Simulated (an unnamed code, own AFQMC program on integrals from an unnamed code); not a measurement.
# C₂H₂ (singlet): AFQMC on the coupled-cluster ladder at distance C1–C2 = 2.569 Å, cc-pVDZ

How near does AFQMC come to the top of the ladder for C₂H₂ (singlet)?

Computed with the unnamed code, Gaussian basis, and an in-house AFQMC program on its integrals; all values are calculated. Level: cc-pVDZ, frozen cores.

To be run: PBE (unrestricted); r2SCAN (unrestricted); PBE0 (unrestricted); B3LYP (unrestricted); wB97M-V (unrestricted); B2PLYP (unrestricted); CCSD(T) on RHF; CCSDT(Q) on RHF; Phaseless AFQMC, CISD trial on RHF; Phaseless AFQMC, single-determinant trial on RHF; UHF; CCSD(T) on UHF; Phaseless AFQMC, CISD trial on UHF; Phaseless AFQMC, single-determinant trial on UHF.

4 further runs of the same task are left out: 1 for a known fault of the program, 3 that didn't finish.

**1. What is computed**

The geometry derives from a PBE0/def2-TZVP stationary point (not a proven minimum). One bond is set to the value named and the two fragments are kept rigid.

4 atoms, charge 0, spin multiplicity 1.

Atoms are counted from 1 here; the program's logs count them from 0.

Bond lengths: C1–H3 1.065 Å, C2–H4 1.065 Å.

**2. PBE (unrestricted)**

in.yaml

```yaml
crystal:
  periodic: [false, false, false]
  atoms:
    - {symbol: C, position_ang: [0.000000, 0.000000, 1.284500]}
    - {symbol: C, position_ang: [0.000000, 0.000000, -1.284500]}
    - {symbol: H, position_ang: [0.000000, 0.000000, 2.349187]}
    - {symbol: H, position_ang: [0.000000, 0.000000, -2.349187]}
basis:
  gaussian: {orbitals: cc-pVDZ}
magnetization: {spin_polarized: true, initial_magnetization: 0}
hamiltonian: {xc: {name: PBE}}
output: {orbitals: {seedname: orbitals}}
```

Run with:

```
$ dft run in.yaml --threads 1 --pin off --events-out ev --progress --plain --max-ram 1382MiB
```

What it wrote:

```text
Functional definition: PBE
  name "PBE"
  cite "Perdew, Burke & Ernzerhof, Phys. Rev. Lett. 77, 3865 (1996) doi:10.1103/PhysRevLett.77.3865"
  parent pbe
  parameter kappa = 0.804
  parameter beta = 0.06672455060314922
  exchange = pbe_x(kappa = kappa, mu = beta*pi^2/3)
  correlation = pbe_c(beta = beta)
476 factors; their error is unknown
mean field evaluation 1: about -2088.0693 eV, gradient 1.3e1 eV
mean field evaluation 2: about -2088.1896 eV, gradient 1.3e1 eV
mean field evaluation 4: about -2089.2677 eV, gradient 2.0e0 eV
mean field evaluation 8: about -2089.2754 eV, gradient 1.6e0 eV
mean field evaluation 16: about -2089.2764 eV, gradient 2.8e-6 eV
mean field evaluation 32: about -2090.5190 eV, gradient 2.9e-4 eV
mean field evaluation 64: about -2090.0076 eV, gradient 1.5e-1 eV
mean field evaluation 96: about -2088.6345 eV, gradient 2.6e-2 eV
mean field evaluation 128: about -2090.0653 eV, gradient 4.4e-1 eV
mean field evaluation 160: about -2089.6510 eV, gradient 5.9e-1 eV
mean field evaluation 192: about -2090.4356 eV, gradient 6.3e-1 eV
mean field evaluation 224: about -2090.2400 eV, gradient 1.4e0 eV
mean field evaluation 256: about -2087.1630 eV, gradient 1.4e1 eV
mean field evaluation 288: about -2090.3020 eV, gradient 2.0e-1 eV
mean field -2090.51904121 eV, -76.8251577599 hartree, gradient 4.6e-6 eV, S^2 1.908312; 26 other end points of the search recorded, 0 dependent functions left out
reference -2090.51906368 eV, -76.8251585856 hartree; 7, 7 occupied and 31, 31 virtual orbitals, 476 factors
Total energy: -2090.51906368 eV, -76.8251585856 hartree
```

Run time: 9.5 s. Hardware: 1 thread of Arm Neoverse V2, shared host.

From the report: ⟨S²⟩ of the determinant 1.908 (pure singlet: 0.00). The determinant is far from a pure spin state, so its energy mixes those of several spin states (harmless only where they are near-degenerate, as at dissociation).

**3. r2SCAN (unrestricted)**

in.yaml, as its differences from that of step 2:

```diff
@@ -10,3 +10,2 @@
 magnetization: {spin_polarized: true, initial_magnetization: 0}
-hamiltonian: {xc: {name: PBE}}
-output: {orbitals: {seedname: orbitals}}
+hamiltonian: {xc: {name: r2SCAN}}
```

Same command.

What it wrote (excerpt; [...] marks lines left out):

```text
Functional definition: r2SCAN
  name "r2SCAN"
  cite "Furness, Kaplan, Ning, Perdew & Sun, J. Phys. Chem. Lett. 11, 8208 (2020) doi:10.1021/acs.jpclett.0c02405"
  cite "Furness, Kaplan, Ning, Perdew & Sun, J. Phys. Chem. Lett. 11, 9248 (2020) doi:10.1021/acs.jpclett.0c03077"
  parent r2scan
[...]
476 factors; their error is unknown
[...]
mean field -2092.68892247 eV, -76.9048994252 hartree, gradient 9.8e-6 eV, S^2 2.709190; 12 other end points of the search recorded, 0 dependent functions left out
reference -2092.68892976 eV, -76.9048996933 hartree; 7, 7 occupied and 31, 31 virtual orbitals, 476 factors
Total energy: -2092.68892976 eV, -76.9048996933 hartree
```

Run time: 11 s. Hardware: 1 thread of Arm Neoverse V2, shared host.

From the report: ⟨S²⟩ of the determinant 2.709 (pure singlet: 0.00). The determinant is far from a pure spin state, so its energy mixes those of several spin states (harmless only where they are near-degenerate, as at dissociation).

**4. PBE0 (unrestricted)**

in.yaml, as its differences from that of step 3:

```diff
@@ -10,2 +10,3 @@
 magnetization: {spin_polarized: true, initial_magnetization: 0}
-hamiltonian: {xc: {name: r2SCAN}}
+hamiltonian: {xc: {name: PBE0}}
+output: {orbitals: {seedname: orbitals}}
```

Same command.

What it wrote (excerpt; [...] marks lines left out):

```text
Functional definition: PBE0
  name "PBE0"
  cite "Adamo & Barone, J. Chem. Phys. 110, 6158 (1999) doi:10.1063/1.478522"
  cite "Perdew, Burke & Ernzerhof, Phys. Rev. Lett. 77, 3865 (1996) doi:10.1103/PhysRevLett.77.3865"
  parent pbe
[...]
354 factors; integrals over basis functions are off by at most 6.9e-4 eV
[...]
mean field -2090.93927374 eV, -76.8406010205 hartree, gradient 4.7e-6 eV, S^2 1.916389; 11 other end points of the search recorded, 0 dependent functions left out
reference -2090.93929101 eV, -76.8406016551 hartree; 7, 7 occupied and 31, 31 virtual orbitals, 354 factors
Total energy: -2090.93929101 eV, -76.8406016551 hartree
```

Wall time 2.9 s (1 thread of Arm Neoverse V2, shared host).

From the report: ⟨S²⟩ of the determinant 1.916 (pure singlet: 0.00). The determinant is far from a pure spin state, so its energy mixes those of several spin states (harmless only where they are near-degenerate, as at dissociation).

**5. B3LYP (unrestricted)**

in.yaml, as its differences from that of step 4:

```diff
@@ -10,3 +10,2 @@
 magnetization: {spin_polarized: true, initial_magnetization: 0}
-hamiltonian: {xc: {name: PBE0}}
-output: {orbitals: {seedname: orbitals}}
+hamiltonian: {xc: {name: B3LYP}}
```

Launched as before.

What it wrote (excerpt; [...] marks lines left out):

```text
Functional definition: B3LYP
  name "B3LYP"
  cite "Stephens, Devlin, Chabalowski & Frisch, J. Phys. Chem. 98, 11623 (1994) doi:10.1021/j100096a001"
  cite "Becke, Phys. Rev. A 38, 3098 (1988) doi:10.1103/PhysRevA.38.3098"
  cite "Lee, Yang & Parr, Phys. Rev. B 37, 785 (1988) doi:10.1103/PhysRevB.37.785"
  cite "Vosko, Wilk & Nusair, Can. J. Phys. 58, 1200 (1980) doi:10.1139/p80-159"
[...]
354 factors; integrals over basis functions are off by at most 6.9e-4 eV
[...]
mean field -2093.86316193 eV, -76.9480519297 hartree, gradient 7.7e-6 eV, S^2 1.794406; 12 other end points of the search recorded, 0 dependent functions left out
reference -2093.86333018 eV, -76.9480581124 hartree; 7, 7 occupied and 31, 31 virtual orbitals, 354 factors
Total energy: -2093.86333018 eV, -76.9480581124 hartree
```

Run time: 4.2 s. Hardware: 1 thread of Arm Neoverse V2, shared host.

From the report: ⟨S²⟩ of the determinant 1.794 (pure singlet: 0.00). The determinant is far from a pure spin state, so its energy mixes those of several spin states (harmless only where they are near-degenerate, as at dissociation).

**6. wB97M-V (unrestricted)**

in.yaml, as its differences from that of step 5:

```diff
@@ -10,2 +10,3 @@
 magnetization: {spin_polarized: true, initial_magnetization: 0}
-hamiltonian: {xc: {name: B3LYP}}
+hamiltonian: {xc: {name: wB97M-V}}
+output: {orbitals: {seedname: orbitals}}
```

The command is unchanged.

What it wrote (excerpt; [...] marks lines left out):

```text
Functional definition: wB97M-V
  name "wB97M-V"
  cite "Mardirossian & Head-Gordon, J. Chem. Phys. 144, 214110 (2016) doi:10.1063/1.4952647"
  cite "Becke, J. Chem. Phys. 107, 8554 (1997) doi:10.1063/1.475007"
  cite "Vydrov & Van Voorhis, J. Chem. Phys. 133, 244103 (2010) doi:10.1063/1.3521275"
  # Of w^i u^j: cxij and so on, Table III.
[...]
  gx(w, u) = 1 - cx + cx01*u + cx10*w
  gss(w, u) = css00 + css04*u^4 + css10*w + css20*w^2 + css43*w^4*u^3
  gos(w, u) = cos00 + cos10*w + (cos20 + cos21*u)*w^2 + (cos60 + cos61*u)*w^6
[...]
      + integral(e_c_pw_mod_opposite_spin*gos(b97_w_opposite, b97_u_opposite)) + vv10(b, c)
354 factors; integrals over basis functions are off by at most 6.9e-4 eV
118 factors; integrals over basis functions are off by at most 3.2e-5 eV
[...]
mean field -2092.39341416 eV, -76.8940396951 hartree, gradient 2.6e-6 eV, S^2 1.002891; 8 other end points of the search recorded, 0 dependent functions left out
reference -2092.39344264 eV, -76.8940407419 hartree; 7, 7 occupied and 31, 31 virtual orbitals, 354 factors
Total energy: -2092.39344264 eV, -76.8940407419 hartree
```

Run time: 13 s. Hardware: 1 thread of Arm Neoverse V2, shared host.

From the report: ⟨S²⟩ of the determinant 1.003 (pure singlet: 0.00). The determinant is far from a pure spin state, so its energy mixes those of several spin states (harmless only where they are near-degenerate, as at dissociation).

**7. B2PLYP (unrestricted)**

in.yaml, as its differences from that of step 6:

```diff
@@ -10,3 +10,3 @@
 magnetization: {spin_polarized: true, initial_magnetization: 0}
-hamiltonian: {xc: {name: wB97M-V}}
-output: {orbitals: {seedname: orbitals}}
+hamiltonian: {xc: {name: B2PLYP}}
+correlation: {electrons: outside_noble_gas}
```

Same command.

What it wrote (excerpt; [...] marks lines left out):

```text
Functional definition: B2PLYP
  name "B2PLYP"
  cite "Grimme, J. Chem. Phys. 124, 034108 (2006) doi:10.1063/1.2148954"
  cite "Becke, Phys. Rev. A 38, 3098 (1988) doi:10.1103/PhysRevA.38.3098"
  cite "Lee, Yang & Parr, Phys. Rev. B 37, 785 (1988) doi:10.1103/PhysRevB.37.785"
[...]
354 factors; integrals over basis functions are off by at most 6.9e-4 eV
[...]
mean field -2090.00120632 eV, -76.8061276785 hartree, gradient 2.7e-6 eV, S^2 1.868116; 8 other end points of the search recorded, 0 dependent functions left out
2 core orbitals not correlated: weight in the atoms' cores, before any rotation towards them, 1.000 or more for the frozen orbitals, at most 0.000 for the correlated occupied ones
reference -2090.00131433 eV, -76.8061316480 hartree; 5, 5 occupied and 31, 31 virtual orbitals, 354 factors
second order -4.94936481 eV of doubles, -0.00000000 eV of singles
Total energy: -2091.33764283 eV, -76.8552408145 hartree
```

It took 3.2 s on 1 thread of Arm Neoverse V2, shared host.

From the report: ⟨S²⟩ of the determinant 1.868 (pure singlet: 0.00). The determinant is far from a pure spin state, so its energy mixes those of several spin states (harmless only where they are near-degenerate, as at dissociation).

**8. CCSD(T) on RHF**

in.yaml, as its differences from that of step 7:

```diff
@@ -9,4 +9,3 @@
   gaussian: {orbitals: cc-pVDZ}
-magnetization: {spin_polarized: true, initial_magnetization: 0}
-hamiltonian: {xc: {name: B2PLYP}}
-correlation: {electrons: outside_noble_gas}
+magnetization: {spin_polarized: false}
+correlation: {method: ccsd_t, electrons: outside_noble_gas, hamiltonian_folder: ham}
```

Launched as before.

What it wrote (excerpt; [...] marks lines left out):

```text
Functional definition: HF
  name "HF"
  cite "Fock, Z. Phys. 61, 126 (1930) doi:10.1007/BF01340294"
  parent pbe
[...]
354 factors; integrals over basis functions are off by at most 6.9e-4 eV
[...]
mean field -2077.88820304 eV, -76.3609830186 hartree, gradient 1.9e-6 eV, S^2 0.000000; 3 other end points of the search recorded, 0 dependent functions left out; unrestricted orbitals would lower it
[...]
determinant -2077.88820304 eV, -76.3609830186 hartree, with singles and doubles -2087.19491096 eV, -76.7029982264 hartree
determinant -2075.93376083 eV, -76.2891585920 hartree, with singles and doubles -2085.58942121 eV, -76.6439975663 hartree
[...]
unrestricted determinant -2083.50401532 eV, -76.5673603134 hartree, S^2 2.8944
2 core orbitals not correlated: weight in the atoms' cores, before any rotation towards them, 1.000 or more for the frozen orbitals, at most 0.000 for the correlated occupied ones
reference -2077.88820304 eV, -76.3609830186 hartree; 5, 5 occupied and 31, 31 virtual orbitals, 354 factors
second order -7.18300591 eV of doubles, -0.00000000 eV of singles
cycle   1  -7.07749660 eV  change    -1.7e0 eV  update   1.5e-1
[...]
cycle  24  -9.25410091 eV  change    3.3e-6 eV  update   7.6e-7
perturbative correction -0.90790552 eV, -0.0333649125 hartree
WARN: these amplitudes may be one of several solutions (largest doubles amplitude 0.65, level shift 6.92 eV)
Total energy: -2088.05020948 eV, -76.7344298670 hartree
```

Wall time 1 s (1 thread of Arm Neoverse V2, shared host).

From the report: correlation -10.1620 eV; T1 0.030; largest double amplitude 0.65. The report flags that the cluster equations may have other roots.

This run also writes the integrals to the folder ham.

**9. CCSDT(Q) on RHF**

in.yaml, as its differences from that of step 8:

```diff
@@ -10,2 +10,2 @@
 magnetization: {spin_polarized: false}
-correlation: {method: ccsd_t, electrons: outside_noble_gas, hamiltonian_folder: ham}
+correlation: {method: ccsdt_q, electrons: outside_noble_gas}
```

Launched as before.

What it wrote (excerpt; [...] marks lines left out):

```text
Functional definition: HF
  name "HF"
  cite "Fock, Z. Phys. 61, 126 (1930) doi:10.1007/BF01340294"
  parent pbe
[...]
656 factors; integrals over basis functions are off by at most 1.7e-7 eV
[...]
mean field -2077.88817424 eV, -76.3609819601 hartree, gradient 2.2e-6 eV, S^2 0.000000; 3 other end points of the search recorded, 0 dependent functions left out; unrestricted orbitals would lower it
[...]
determinant -2077.88817424 eV, -76.3609819601 hartree, with singles and doubles -2087.19487855 eV, -76.7029970351 hartree
determinant -2075.93371491 eV, -76.2891569046 hartree, with singles and doubles -2085.58942374 eV, -76.6439976591 hartree
[...]
unrestricted determinant -2083.50403414 eV, -76.5673610049 hartree, S^2 2.8944
2 core orbitals not correlated: weight in the atoms' cores, before any rotation towards them, 1.000 or more for the frozen orbitals, at most 0.000 for the correlated occupied ones
reference -2077.88817424 eV, -76.3609819601 hartree; 5, 5 occupied and 31, 31 virtual orbitals, 656 factors
second order -7.18310030 eV of doubles, -0.00000000 eV of singles
cycle   1  -7.07752688 eV  change    -1.7e0 eV  update   1.5e-1
[...]
cycle  41  -10.07210628 eV  change   -7.3e-7 eV  update   3.5e-7
perturbative correction -0.05565404 eV, -0.0020452481 hartree
WARN: these amplitudes may be one of several solutions (largest doubles amplitude 0.79, level shift 6.92 eV)
Total energy: -2088.01593456 eV, -76.7331702870 hartree
```

Wall time 6.5 s (1 thread of Arm Neoverse V2, shared host).

From the report: correlation -10.1278 eV; T1 0.032; largest double amplitude 0.79. The report flags that the cluster equations may have other roots.

**10. Phaseless AFQMC, CISD trial on RHF**

It reads the integrals that the CCSD(T) run on this determinant wrote.

Run with:

```
$ afqmc ham --method phaseless --trial cisd --walkers 60 --populations 1 --least-time 40 --time-step 0.005 --steps-per-block 50 --equilibration-blocks 40 --max-blocks 300 --target-error 0.00076 --factor-cut 1e-05 --seed 9656 --release-times 0.24,0.51,0.99,1.62,2.4 --release-step 0.03 --release-every 4 --taylor-order 6
```

What it wrote:

```text
orbitals 36  electrons 5 5  factors 252 of 354
reference energy -76.36098302 Eh
CCSD correlation -0.34008128 Eh in 18 cycles, weight of the determinant in the CISD state 0.6233
energy of the start -76.701064 Eh
 block  time / (1/Eh)  mean weight  energy / Eh
     1     0.250  1.0012  -76.694380
     2     0.500  0.9993  -76.694928
     3     0.750  1.0005  -76.699390
     4     1.000  1.0000  -76.704319
     5     1.250  0.9996  -76.701469
     6     1.500  0.9978  -76.705713
     7     1.750  1.0010  -76.713224
     8     2.000  0.9997  -76.709813
     9     2.250  1.0021  -76.714800
    10     2.500  1.0010  -76.716247
    17     4.250  1.0011  -76.724242
    25     6.250  1.0003  -76.732273
    33     8.250  1.0021  -76.726995
    41    10.250  0.9997  -76.729541
    49    12.250  0.9974  -76.748702
    57    14.250  1.0017  -76.706679
    65    16.250  0.9977  -76.737943
    73    18.250  0.9994  -76.710879
    81    20.250  0.9987  -76.710951
    89    22.250  0.9991  -76.728057
    97    24.250  0.9981  -76.731748
   105    26.250  0.9993  -76.722883
   113    28.250  1.0022  -76.716424
   121    30.250  1.0004  -76.705259
   129    32.250  1.0015  -76.743524
   137    34.250  0.9990  -76.681853
   145    36.250  0.9996  -76.716591
   153    38.250  1.0014  -76.754535
   161    40.250  0.9997  -76.709894
   169    42.250  0.9987  -76.737274
   177    44.250  1.0021  -76.750302
   185    46.250  0.9997  -76.710634
   193    48.250  0.9987  -76.710185
   201    50.250  1.0006  -76.719667
   209    52.250  0.9998  -76.727361
   217    54.250  0.9990  -76.695054
   225    56.250  0.9979  -76.715984
   233    58.250  1.0021  -76.704059
   241    60.250  1.0009  -76.747256
   249    62.250  0.9990  -76.712780
   257    64.250  1.0000  -76.706356
   265    66.250  1.0009  -76.714363
   273    68.250  1.0004  -76.741301
   281    70.250  1.0031  -76.711905
   289    72.250  0.9957  -76.718609
   297    74.250  0.9972  -76.704505
   305    76.250  0.9996  -76.718703
   313    78.250  1.0009  -76.725003
   321    80.250  1.0004  -76.732062
   329    82.250  1.0023  -76.711562
   337    84.250  0.9986  -76.726448
blocks merged  error / Eh  count
     1  0.000960  300
     2  0.001134  150
     4  0.001314  75
     8  0.001313  37
    16  0.001484  18
    32  0.001139  9
released: time / (1/Eh)  energy / Eh  error  mean overlap
  0.24  -76.722212  0.002154  0.9933
  0.51  -76.724397  0.002147  0.9906
  0.99  -76.723475  0.002383  0.9984
  1.62  -76.724618  0.003237  1.0008
  2.40  -76.726507  0.004723  1.0292
energy -76.720547 +/- 0.001484 Eh
```

Energy -2087.6724 ± 0.0404 eV. Caveats: constraint bias not in the error; error above the target; other roots.

**11. Phaseless AFQMC, single-determinant trial on RHF**

It reads the integrals that the CCSD(T) run on this determinant wrote.

Run with:

```
$ afqmc ham --method phaseless --trial hf --walkers 120 --populations 1 --least-time 40 --time-step 0.005 --steps-per-block 20 --equilibration-blocks 160 --max-blocks 600 --target-error 0.00228 --factor-cut 1e-05 --seed 7346 --taylor-order 6
```

What it wrote:

```text
orbitals 36  electrons 5 5  factors 252 of 354
reference energy -76.36098302 Eh
CCSD correlation -0.34008128 Eh in 18 cycles, weight of the determinant in the CISD state 0.6233
energy of the start -76.360983 Eh
 block  time / (1/Eh)  mean weight  energy / Eh
     1     0.100  1.0019  -76.412755
     2     0.200  1.0006  -76.442696
     3     0.300  1.0015  -76.463188
     4     0.400  1.0006  -76.485247
     5     0.500  1.0005  -76.513616
     6     0.600  1.0007  -76.533506
     7     0.700  1.0001  -76.544114
     8     0.800  1.0011  -76.555168
     9     0.900  0.9997  -76.571089
    10     1.000  1.0007  -76.583593
    20     2.000  0.9989  -76.682052
    39     3.900  0.9993  -76.710371
    58     5.800  0.9999  -76.670740
    77     7.700  1.0014  -76.662294
    96     9.600  0.9975  -76.661422
   115    11.500  0.9976  -76.668151
   134    13.400  1.0006  -76.665590
   153    15.300  0.9986  -76.677482
   172    17.200  0.9980  -76.650162
   191    19.100  0.9989  -76.665633
   210    21.000  1.0025  -76.605577
   229    22.900  1.0020  -76.759259
   248    24.800  1.0012  -76.693536
   267    26.700  0.9994  -76.673327
   286    28.600  0.9966  -76.644929
   305    30.500  1.0007  -76.683161
   324    32.400  1.0003  -76.662731
   343    34.300  1.0001  -76.668922
   362    36.200  0.9993  -76.644238
   381    38.100  1.0017  -76.677950
   400    40.000  0.9999  -76.638988
   419    41.900  1.0011  -76.666760
   438    43.800  0.9994  -76.597995
   457    45.700  1.0010  -76.637934
   476    47.600  0.9999  -76.656618
   495    49.500  0.9995  -76.643385
   514    51.400  0.9979  -76.628336
   533    53.300  1.0025  -76.677648
   552    55.200  1.0014  -76.603076
   571    57.100  1.0023  -76.681497
   590    59.000  1.0018  -76.624936
   609    60.900  1.0001  -76.663450
   628    62.800  0.9987  -76.653591
   647    64.700  0.9982  -76.668300
   666    66.600  1.0014  -76.674988
   685    68.500  0.9989  -76.655746
   704    70.400  0.9982  -76.660987
   723    72.300  0.9979  -76.654503
   742    74.200  1.0005  -76.689824
blocks merged  error / Eh  count
     1  0.001549  600
     2  0.002043  300
     4  0.002689  150
     8  0.003277  75
    16  0.003433  37
    32  0.004261  18
    64  0.004719  9
energy -76.668947 +/- 0.004261 Eh
```

Energy -2086.2683 ± 0.1160 eV. Caveats: constraint bias not in the error; error above the target; other roots.

(Part 1 of 2 ends here.)
